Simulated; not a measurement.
**SiN₂H (doublet): one geometry, many settings at a displaced geometry (v1)**

Aim: run SiN₂H (doublet) at one geometry under a spread of methods and options, and see what each costs and gives.

Method: the settings change from run to run; program: unnamed code, Gaussian basis.

23 further runs of the same task are left out: 4 for a known fault of the program, 6 that didn't finish, 13 set aside as unsound or not needed. Runs told in other sessions of the task aren't counted.

## 1. The geometry

The geometry is a PBE0/def2-TZVP stationary point (not a proven minimum) with its atoms shifted at random (size 0.040 Å).

4 atoms, charge 0, spin multiplicity 2.

Atoms are counted from 1 here; the program's logs count them from 0.

Bond lengths: Si1–N2 1.675 Å, Si1–N3 1.726 Å, Si1–H4 1.449 Å. Angles: N2–Si1–N3 56.4°, N2–Si1–H4 151.0°, N3–Si1–H4 152.6°.

Coordinates:

```
Si   -0.01037   -0.00628    0.70982
N    -0.01121   -0.79563   -0.76798
N     0.03676    0.81009   -0.81059
H    -0.06602   -0.02593    2.15774
```

## 2. CASCI(13,7)/STO-3G

File in.yaml:

```yaml
crystal:
  periodic: [false, false, false]
  atoms:
    - {symbol: Si, position_ang: [-0.010373, -0.006282, 0.709823]}
    - {symbol: N, position_ang: [-0.011207, -0.795631, -0.767980]}
    - {symbol: N, position_ang: [0.036757, 0.810093, -0.810593]}
    - {symbol: H, position_ang: [-0.066019, -0.025928, 2.157745]}
basis:
  gaussian: {orbitals: STO-3G, fitting: {mean_field: def2-universal-jkfit}}
magnetization: {spin_polarized: false, initial_magnetization: 1}
correlation: {active_space: {window: {electrons: 13, orbitals: 7}, fixed_orbitals: true, states: [{multiplicity: 2, weights: [1, 0.5, 1]}]}}
output: {forces: true}
```

Run with:

```
> dft run in.yaml --threads 1 --pin off --events-out ev --progress --plain --max-ram 2393MiB
```

Output:

```text
Functional definition: HF
  name "HF"
  cite "Fock, Z. Phys. 61, 126 (1930) doi:10.1007/BF01340294"
  parent pbe
  exchange = exact_x
  correlation = 0
300 factors; integrals over basis functions are off by at most 7.5e-3 eV
mean field evaluation 1: about -10702.2504 eV, gradient 2.9e1 eV
mean field evaluation 2: about -10704.3064 eV, gradient 2.3e1 eV
mean field evaluation 4: about -10706.1737 eV, gradient 2.6e0 eV
mean field evaluation 8: about -10706.3359 eV, gradient 3.2e-1 eV
mean field evaluation 16: about -10706.0650 eV, gradient 1.9e-2 eV
mean field -10706.34192083 eV, -393.4508085713 hartree, gradient 1.4e-6 eV, S^2 0.750000; 2 other end points of the search recorded, 0 dependent functions left out
reference -10706.34192083 eV, -393.4508085713 hartree; 15, 14 occupied and 5, 6 virtual orbitals, 300 factors
state -10706.34192083 eV, -393.4508085713 hartree
state -10702.24237235 eV, -393.3001529436 hartree
state -10701.00352700 eV, -393.2546262164 hartree
the calculation of the forces begins
Total energy: -10703.38665360 eV, -393.3422045038 hartree
Atom 0 at    -0.010373    -0.006282     0.709823 Å, force    -0.101849    -1.245367    -0.357913 eV/Å
Atom 1 at    -0.011207    -0.795631    -0.767980 Å, force     0.000823     0.344885     1.579742 eV/Å
Atom 2 at     0.036757     0.810093    -0.810593 Å, force     0.045617     0.835797    -0.554783 eV/Å
Atom 3 at    -0.066019    -0.025928     2.157745 Å, force     0.055409     0.064685    -0.667046 eV/Å
Dipole moment:    -0.015370    -0.015610     1.109889 e Å
```

It took 0.24 s on 1 thread of Arm Neoverse V1, shared host.

From the report: 7 determinants; active occupations (of the averaged states) 2.00, 2.00, 2.00, 2.00, 1.80, 1.60, 1.60.

## 3. CISD/STO-3G

File in.yaml:

```yaml
crystal:
  periodic: [false, false, false]
  atoms:
    - {symbol: Si, position_ang: [-0.010373, -0.006282, 0.709823]}
    - {symbol: N, position_ang: [-0.011207, -0.795631, -0.767980]}
    - {symbol: N, position_ang: [0.036757, 0.810093, -0.810593]}
    - {symbol: H, position_ang: [-0.066019, -0.025928, 2.157745]}
basis:
  gaussian: {orbitals: STO-3G}
magnetization: {spin_polarized: false, initial_magnetization: 1}
correlation: {active_space: {ras: {orbitals: [14, 1, 5], electrons: 29, max_holes: 2, max_particles: 2}, fixed_orbitals: true}}
output: {forces: true}
```

Launched as before.

Output, shortened:

```text
Functional definition: HF
  name "HF"
  cite "Fock, Z. Phys. 61, 126 (1930) doi:10.1007/BF01340294"
  parent pbe
[...]
244 factors; integrals over basis functions are off by at most 2.5e-5 eV
[...]
mean field -10706.32824510 eV, -393.4503059976 hartree, gradient 2.3e-6 eV, S^2 0.750000; 2 other end points of the search recorded, 0 dependent functions left out
reference -10706.32824510 eV, -393.4503059976 hartree; 15, 14 occupied and 5, 6 virtual orbitals, 244 factors
state -10712.01755741 eV, -393.6593843687 hartree
[...]
Total energy: -10712.01755741 eV, -393.6593843687 hartree
Atom 0 at    -0.010373    -0.006282     0.709823 Å, force    -0.060945    -0.529426     1.387498 eV/Å
Atom 1 at    -0.011207    -0.795631    -0.767980 Å, force     0.013631     0.329172    -0.015375 eV/Å
Atom 2 at     0.036757     0.810093    -0.810593 Å, force     0.029470     0.237092    -1.123590 eV/Å
Atom 3 at    -0.066019    -0.025928     2.157745 Å, force     0.017844    -0.036839    -0.248532 eV/Å
Dipole moment:    -0.012489     0.015458     0.833877 e Å
```

Run time: 0.69 s. Hardware: 1 thread of Arm Neoverse V1, shared host.

From the report: 13,110 determinants.

## 4. MP2 on UHF/6-31G*

File in.yaml:

```yaml
crystal:
  periodic: [false, false, false]
  atoms:
    - {symbol: Si, position_ang: [-0.010373, -0.006282, 0.709823]}
    - {symbol: N, position_ang: [-0.011207, -0.795631, -0.767980]}
    - {symbol: N, position_ang: [0.036757, 0.810093, -0.810593]}
    - {symbol: H, position_ang: [-0.066019, -0.025928, 2.157745]}
basis:
  gaussian: {orbitals: "6-31G*"}
magnetization: {spin_polarized: true, initial_magnetization: 1}
correlation: {method: mp2, electrons: outside_noble_gas}
output: {forces: true}
```

Launched as before.

Output, shortened:

```text
Functional definition: HF
  name "HF"
  cite "Fock, Z. Phys. 61, 126 (1930) doi:10.1007/BF01340294"
  parent pbe
[...]
472 factors; integrals over basis functions are off by at most 9.2e-4 eV
[...]
mean field -10835.54432984 eV, -398.1989095258 hartree, gradient 2.9e-6 eV, S^2 1.138543; 3 other end points of the search recorded, 0 dependent functions left out
7 core orbitals not correlated: weight in the atoms' cores, before any rotation towards them, 1.000 or more for the frozen orbitals, at most 0.000 for the correlated occupied ones
reference -10835.54432984 eV, -398.1989095258 hartree; 8, 7 occupied and 36, 37 virtual orbitals, 472 factors
second order -10.20469497 eV of doubles, -0.00000000 eV of singles
[...]
Total energy: -10845.74902481 eV, -398.5739251491 hartree
Atom 0 at    -0.010373    -0.006282     0.709823 Å, force    -0.066644     0.507312    -3.525607 eV/Å
Atom 1 at    -0.011207    -0.795631    -0.767980 Å, force     0.052674     0.977092     0.888717 eV/Å
Atom 2 at     0.036757     0.810093    -0.810593 Å, force    -0.043689    -1.558373     2.136119 eV/Å
Atom 3 at    -0.066019    -0.025928     2.157745 Å, force     0.057659     0.073969     0.500772 eV/Å
Dipole moment:    -0.008263     0.018705     1.292274 e Å
```

It took 1.5 s on 1 thread of Arm Neoverse V1, shared host.

From the report: ⟨S²⟩ of the determinant 1.139 (pure doublet: 0.75).

## 5. CASCI(7,5)/6-31G

in.yaml, as its differences from that of step 4:

```diff
@@ -8,5 +8,6 @@
 basis:
-  gaussian: {orbitals: "6-31G*"}
-magnetization: {spin_polarized: true, initial_magnetization: 1}
-correlation: {method: mp2, electrons: outside_noble_gas}
+  gaussian: {orbitals: 6-31G}
+magnetization: {spin_polarized: false, initial_magnetization: 1}
+hamiltonian: {pseudopotentials: {relativity: none}}
+correlation: {active_space: {window: {electrons: 7, orbitals: 5}, fixed_orbitals: true}}
 output: {forces: true}
```

Same command.

Output, shortened:

```text
Functional definition: HF
  name "HF"
  cite "Fock, Z. Phys. 61, 126 (1930) doi:10.1007/BF01340294"
  parent pbe
[...]
437 factors; integrals over basis functions are off by at most 1.7e-4 eV
[...]
mean field -10831.51429587 eV, -398.0508085091 hartree, gradient 3.5e-6 eV, S^2 0.750000; 6 other end points of the search recorded, 0 dependent functions left out
reference -10831.51429587 eV, -398.0508085091 hartree; 15, 14 occupied and 18, 19 virtual orbitals, 437 factors
state -10832.25020940 eV, -398.0778528324 hartree
[...]
Total energy: -10832.25020940 eV, -398.0778528324 hartree
Atom 0 at    -0.010373    -0.006282     0.709823 Å, force    -0.452393    -0.009069     2.569144 eV/Å
Atom 1 at    -0.011207    -0.795631    -0.767980 Å, force     0.093235    -0.973966    -1.348048 eV/Å
Atom 2 at     0.036757     0.810093    -0.810593 Å, force     0.153974     0.992106    -1.399832 eV/Å
Atom 3 at    -0.066019    -0.025928     2.157745 Å, force     0.205184    -0.009071     0.178736 eV/Å
Dipole moment:     0.015396     0.020863     1.223846 e Å
```

Wall time 0.81 s (1 thread of Arm Neoverse V1, shared host).

From the report: 50 determinants; active occupations 2.00, 2.00, 1.90, 1.00, 0.10.

## 6. MRCISD+Q(relaxed)(1,4)/6-31G

in.yaml, as its differences from that of step 5:

```diff
@@ -10,4 +10,2 @@
 magnetization: {spin_polarized: false, initial_magnetization: 1}
-hamiltonian: {pseudopotentials: {relativity: none}}
-correlation: {active_space: {window: {electrons: 7, orbitals: 5}, fixed_orbitals: true}}
-output: {forces: true}
+correlation: {method: fic_mrcisd_q_relaxed, electrons: outside_noble_gas, active_space: {window: {electrons: 1, orbitals: 4}}}
```

Same command.

Output, shortened:

```text
Functional definition: HF
  name "HF"
  cite "Fock, Z. Phys. 61, 126 (1930) doi:10.1007/BF01340294"
  parent pbe
[...]
437 factors; integrals over basis functions are off by at most 1.7e-4 eV
[...]
mean field -10831.51429587 eV, -398.0508085091 hartree, gradient 3.5e-6 eV, S^2 0.750000; 6 other end points of the search recorded, 0 dependent functions left out
reference -10831.51429587 eV, -398.0508085091 hartree; 15, 14 occupied and 18, 19 virtual orbitals, 437 factors
state -10831.51429587 eV, -398.0508085091 hartree
contracted CI cycle   1: correlation 0.00000000 eV, 0.0000000000 hartree, residual 2.24e1 eV
contracted CI cycle   2: correlation -6.94675239 eV, -0.2552884418 hartree, residual 4.82e0 eV
contracted CI cycle   3: correlation -7.41846051 eV, -0.2726233954 hartree, residual 1.63e0 eV
contracted CI cycle   4: correlation -7.47234782 eV, -0.2746037173 hartree, residual 6.62e-1 eV
[...]
contracted CI cycle   4: correlation -7.58742785 eV, -0.2788328306 hartree, residual 6.66e-1 eV
contracted CI cycle   5: correlation -7.59831938 eV, -0.2792330869 hartree, residual 2.78e-1 eV
contracted CI cycle   6: correlation -7.60023876 eV, -0.2793036228 hartree, residual 1.01e-1 eV
contracted CI cycle   7: correlation -7.60048794 eV, -0.2793127800 hartree, residual 3.59e-2 eV
contracted CI cycle   8: correlation -7.60051585 eV, -0.2793138056 hartree, residual 1.22e-2 eV
contracted CI cycle   9: correlation -7.60051904 eV, -0.2793139228 hartree, residual 4.14e-3 eV
contracted CI cycle  10: correlation -7.60051944 eV, -0.2793139375 hartree, residual 1.65e-3 eV
state -10831.31626155 eV, -398.0435308822 hartree; corrected -10840.07344374 eV, -398.3653513917 hartree
state -10831.51429587 eV, -398.0508085091 hartree; corrected -10840.12749159 eV, -398.3673376136 hartree
WARN: 3 active orbitals are nearly empty or full. The corrections depend on them more than the energy does, and are more stable in an active space without them
Total energy: -10840.12749159 eV, -398.3673376136 hartree
```

Run time: 2.1 s. Hardware: 1 thread of Arm Neoverse V1, shared host.

From the report: 4 determinants; active occupations 1.00, 0.00, 0.00, 0.00. The report marks this result as in doubt.

## 7. CASSCF(5,3)/STO-3G

in.yaml, as its differences from that of step 6:

```diff
@@ -8,4 +8,5 @@
 basis:
-  gaussian: {orbitals: 6-31G}
+  gaussian: {orbitals: STO-3G}
 magnetization: {spin_polarized: false, initial_magnetization: 1}
-correlation: {method: fic_mrcisd_q_relaxed, electrons: outside_noble_gas, active_space: {window: {electrons: 1, orbitals: 4}}}
+correlation: {active_space: {window: {electrons: 5, orbitals: 3}}}
+output: {forces: true}
```

Launched as before.

Output, shortened:

```text
Functional definition: HF
  name "HF"
  cite "Fock, Z. Phys. 61, 126 (1930) doi:10.1007/BF01340294"
  parent pbe
[...]
244 factors; integrals over basis functions are off by at most 2.5e-5 eV
[...]
mean field -10706.32824510 eV, -393.4503059976 hartree, gradient 2.3e-6 eV, S^2 0.750000; 2 other end points of the search recorded, 0 dependent functions left out
reference -10706.32824510 eV, -393.4503059976 hartree; 15, 14 occupied and 5, 6 virtual orbitals, 244 factors
state -10706.32824510 eV, -393.4503059976 hartree
[...]
Total energy: -10706.32824510 eV, -393.4503059976 hartree
Atom 0 at    -0.010373    -0.006282     0.709823 Å, force    -0.086736    -1.893652    -0.538153 eV/Å
Atom 1 at    -0.011207    -0.795631    -0.767980 Å, force     0.086148     3.885084     2.268861 eV/Å
Atom 2 at     0.036757     0.810093    -0.810593 Å, force    -0.042994    -2.058169    -0.907324 eV/Å
Atom 3 at    -0.066019    -0.025928     2.157745 Å, force     0.043582     0.066737    -0.823385 eV/Å
Dipole moment:    -0.013708     0.061897     0.972792 e Å
```

Wall time 0.42 s (1 thread of Arm Neoverse V1, shared host).

From the report: 3 determinants; active occupations 2.00, 2.00, 1.00. With so small a space the active step adds no correlation: the energy is the mean field's.

## 8. MRCISD+Q(relaxed)(5,3)/STO-3G

in.yaml, as its differences from that of step 7:

```diff
@@ -10,3 +10,2 @@
 magnetization: {spin_polarized: false, initial_magnetization: 1}
-correlation: {active_space: {window: {electrons: 5, orbitals: 3}}}
-output: {forces: true}
+correlation: {method: fic_mrcisd_q_relaxed, electrons: outside_noble_gas, active_space: {window: {electrons: 5, orbitals: 3}}}
```

Same command.

Output, shortened:

```text
Functional definition: HF
  name "HF"
  cite "Fock, Z. Phys. 61, 126 (1930) doi:10.1007/BF01340294"
  parent pbe
[...]
244 factors; integrals over basis functions are off by at most 2.5e-5 eV
[...]
mean field -10706.32824510 eV, -393.4503059976 hartree, gradient 2.3e-6 eV, S^2 0.750000; 2 other end points of the search recorded, 0 dependent functions left out
reference -10706.32824510 eV, -393.4503059976 hartree; 15, 14 occupied and 5, 6 virtual orbitals, 244 factors
state -10706.32824510 eV, -393.4503059976 hartree
contracted CI cycle   1: correlation 0.00000000 eV, 0.0000000000 hartree, residual 1.56e1 eV
contracted CI cycle   2: correlation -5.10150275 eV, -0.1874767683 hartree, residual 3.76e0 eV
contracted CI cycle   3: correlation -5.51897604 eV, -0.2028186287 hartree, residual 1.49e0 eV
contracted CI cycle   4: correlation -5.59315718 eV, -0.2055447351 hartree, residual 7.09e-1 eV
[...]
contracted CI cycle   6: correlation -5.75655974 eV, -0.2115496684 hartree, residual 1.03e-1 eV
contracted CI cycle   7: correlation -5.75685116 eV, -0.2115603781 hartree, residual 3.79e-2 eV
contracted CI cycle   8: correlation -5.75689014 eV, -0.2115618105 hartree, residual 1.26e-2 eV
contracted CI cycle   9: correlation -5.75689453 eV, -0.2115619716 hartree, residual 5.58e-3 eV
contracted CI cycle  10: correlation -5.75689547 eV, -0.2115620064 hartree, residual 2.39e-3 eV
contracted CI cycle  11: correlation -5.75689568 eV, -0.2115620140 hartree, residual 1.17e-3 eV
contracted CI cycle  12: correlation -5.75689573 eV, -0.2115620158 hartree, residual 6.12e-4 eV
state -10706.05139116 eV, -393.4401318030 hartree; corrected -10712.80194307 eV, -393.6882100099 hartree
state -10706.32824510 eV, -393.4503059976 hartree; corrected -10712.86602301 eV, -393.6905649044 hartree
WARN: 2 active orbitals are nearly empty or full. The corrections depend on them more than the energy does, and are more stable in an active space without them
Total energy: -10712.86602301 eV, -393.6905649044 hartree
```

It took 0.63 s on 1 thread of Arm Neoverse V1, shared host.

From the report: 3 determinants; active occupations 2.00, 2.00, 1.00. The report marks this result as in doubt.

## 9. MP2 on ROHF/cc-pVDZ

in.yaml, as its differences from that of step 8:

```diff
@@ -8,4 +8,6 @@
 basis:
-  gaussian: {orbitals: STO-3G}
+  gaussian: {orbitals: cc-pVDZ}
 magnetization: {spin_polarized: false, initial_magnetization: 1}
-correlation: {method: fic_mrcisd_q_relaxed, electrons: outside_noble_gas, active_space: {window: {electrons: 5, orbitals: 3}}}
+correlation: {method: mp2, electrons: outside_noble_gas}
+accuracy: high
+output: {forces: true}
```

Same command.

Output, shortened:

```text
Functional definition: HF
  name "HF"
  cite "Fock, Z. Phys. 61, 126 (1930) doi:10.1007/BF01340294"
  parent pbe
[...]
1126 factors; integrals over basis functions are off by at most 3.3e-9 eV
[...]
mean field -10835.36674969 eV, -398.1923835756 hartree, gradient 2.3e-8 eV, S^2 0.750000; 5 other end points of the search recorded, 0 dependent functions left out
[...]
7 core orbitals not correlated: weight in the atoms' cores, before any rotation towards them, 1.000 or more for the frozen orbitals, at most 0.000 for the correlated occupied ones
reference -10835.36674969 eV, -398.1923835756 hartree; 8, 7 occupied and 36, 37 virtual orbitals, 1126 factors
second order -11.57718940 eV of doubles, -0.13698658 eV of singles
[...]
Total energy: -10847.08092567 eV, -398.6228716029 hartree
Atom 0 at    -0.010373    -0.006282     0.709823 Å, force    -0.013842     1.115198     0.051832 eV/Å
Atom 1 at    -0.011207    -0.795631    -0.767980 Å, force     0.027028    -0.203954    -1.285623 eV/Å
Atom 2 at     0.036757     0.810093    -0.810593 Å, force    -0.022664    -0.884448     0.737741 eV/Å
Atom 3 at    -0.066019    -0.025928     2.157745 Å, force     0.009477    -0.026796     0.496050 eV/Å
Dipole moment:    -0.014250    -0.042307     0.982936 e Å
```

Wall time 4.2 s (1 thread of Arm Neoverse V1, shared host).

## 10. NEVPT4(SD)(5,3)/STO-3G

in.yaml, as its differences from that of step 9:

```diff
@@ -8,6 +8,5 @@
 basis:
-  gaussian: {orbitals: cc-pVDZ}
+  gaussian: {orbitals: STO-3G}
 magnetization: {spin_polarized: false, initial_magnetization: 1}
-correlation: {method: mp2, electrons: outside_noble_gas}
-accuracy: high
-output: {forces: true}
+correlation: {method: fic_nevpt4_sd, electrons: outside_noble_gas, active_space: {window: {electrons: 5, orbitals: 3}}}
+scf: {lower_state_search: full}
```

Same command.

Output, shortened:

```text
Functional definition: HF
  name "HF"
  cite "Fock, Z. Phys. 61, 126 (1930) doi:10.1007/BF01340294"
  parent pbe
[...]
244 factors; integrals over basis functions are off by at most 2.5e-5 eV
[...]
mean field -10706.32824510 eV, -393.4503059976 hartree, gradient 2.3e-6 eV, S^2 0.750000; 8 other end points of the search recorded, 0 dependent functions left out
reference -10706.32824510 eV, -393.4503059976 hartree; 15, 14 occupied and 5, 6 virtual orbitals, 244 factors
state -10706.32824510 eV, -393.4503059976 hartree
state -10706.32824510 eV, -393.4503059976 hartree; corrected -10712.52316008 eV, -393.6779649240 hartree
state -10706.05139116 eV, -393.4401318030 hartree
state -10706.05139116 eV, -393.4401318030 hartree; corrected -10712.46998466 eV, -393.6760107633 hartree
state -10706.32824510 eV, -393.4503059976 hartree; corrected -10712.52316008 eV, -393.6779649240 hartree
WARN: 2 active orbitals are nearly empty or full. The corrections depend on them more than the energy does, and are more stable in an active space without them
Total energy: -10712.52316008 eV, -393.6779649240 hartree
```

It took 0.66 s on 1 thread of Arm Neoverse V1, shared host.

From the report: 3 determinants; active occupations 2.00, 2.00, 1.00. The report marks this result as in doubt.

## 11. The runs in one table

 † marks a result that the program doubts.

| level | correlated | functions | energy (eV) | time |
| --- | --- | --- | --- | --- |
| CASCI(13,7)/STO-3G (mean of several states) |  | 20 | -10703.3867 | 0.24 s |
| CISD/STO-3G | all | 20 | -10712.0176 | 0.69 s |
| MP2 on UHF/6-31G* | outside noble gas | 51 | -10845.7490 | 1.5 s |
| CASCI(7,5)/6-31G |  | 33 | -10832.2502 | 0.81 s |
| MRCISD+Q(relaxed)(1,4)/6-31G † | outside noble gas | 33 | -10840.1275 | 2.1 s |
| CASSCF(5,3)/STO-3G |  | 20 | -10706.3282 | 0.42 s |
| MRCISD+Q(relaxed)(5,3)/STO-3G † | outside noble gas | 20 | -10712.8660 | 0.63 s |
| MP2 on ROHF/cc-pVDZ | outside noble gas | 51 | -10847.0809 | 4.2 s |
| NEVPT4(SD)(5,3)/STO-3G † | outside noble gas | 20 | -10712.5232 | 0.66 s |

## 12. Results

| quantity | value |
| --- | --- |
| runs | 9 |
| quickest | CASCI(13,7)/STO-3G (mean of several states), 0.24 s |
| slowest | MP2 on ROHF/cc-pVDZ, 4.2 s |

**Reading.** Total energies in different bases, with other cores or another treatment of relativity can't be set against each other. MP2 on ROHF/cc-pVDZ took 17 times as long as CASCI(13,7)/STO-3G (mean of several states); the jobs differ in more than the method.
